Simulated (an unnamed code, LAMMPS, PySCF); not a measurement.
# How well does each level of theory give the bulk modulus of zinc-blende InP?

Reference value: 72 GPa (measured, 0 K value with the zero-point phonon effect removed; as tabulated in Mejia-Rodriguez and Trickey (2018), arXiv:1807.09216).

| level (code) | value (GPa) | cell (Å³/atom) | error (%) |
|---|---|---|---|
| Vashishta InP.vashishta (LAMMPS) | 72.3 | 25.26 | +0.4 |
| LDA (unnamed code) | 71.2 | 24.73 | -1.1 |
| PBE (unnamed code) | 59.5 | 26.45 | -17.4 |
| PBE0 (unnamed code) | 70.7 | 25.61 | -1.8 |
| MP2 (PySCF) | 69.8 ± 2 | 26.55 | -3.1 |

Leaving aside Vashishta InP.vashishta (such potentials are often fitted to it): Once the reference is moved by up to 5.0 % (a margin picked here for doubts on the reference and the settings) and values within 1.7 % count as equal, the nearest can be LDA (-1.1 %), PBE0 (-1.8 %) or MP2 (-3.1 %). Farthest off among them: PBE (-17.4 %). Within 10 %: LDA, PBE0, MP2.

A ± on a computed value is a rough bar: the spread of its extrapolation, a floor set from checks against published values, or a statistical error. The MP2 run leaves the In 4d shell out of the correlation, and its bar doesn't cover the error from this or from the pseudopotentials. Each level is taken at its own relaxed cell. Cutoffs and k meshes differ between the levels. The unnamed code's density-functional and Hartree–Fock values are scalar-relativistic unless marked +SOC, with PAW data made under PBE.

Empirical potentials (Vashishta InP.vashishta) are fitted to chosen data: where that held the value shown, agreement is built in, and what lay outside the fit can be far off.

Differences are worked out from the printed values.

The unnamed code is an electronic-structure program.
